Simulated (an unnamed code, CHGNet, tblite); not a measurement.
How well does each level of theory give the lattice parameter a of chalcopyrite ZnSiP2?

Reference value: 5.399 Å (measured, 293 K, no zero-point or thermal correction; as tabulated in Martinez et al. (2015), arXiv:1506.05371).

Task: Put these levels in order of the lattice parameter a that they give for chalcopyrite ZnSiP2, smallest first: CHGNet 0.3.0, GFN1-xTB (tblite), HSE06 (unnamed code), LDA (unnamed code), PBEsol (unnamed code).

Result: LDA (5.306 Å), PBEsol (5.353 Å), HSE06 (5.402 Å), CHGNet 0.3.0 (5.426 Å), GFN1-xTB (5.673 Å)

Differences against the reference: GFN1-xTB +5.08 %, CHGNet 0.3.0 +0.50 %, LDA -1.72 %, PBEsol -0.85 %, HSE06 +0.06 %.

The measured value isn't corrected to a static lattice, so vibrations enter the comparison.  GFN1-xTB: the method was fitted mainly to molecules. GFN1-xTB: the run uses a supercell at the zone centre in place of a k mesh. Cutoffs and k meshes differ between the levels. The unnamed code's density-functional and Hartree–Fock values are scalar-relativistic unless marked +SOC, with PAW data made under PBE.

Machine-learned potentials (CHGNet 0.3.0) are trained on DFT data: a solid inside that data is no test of them.

Differences are worked out from the printed values.
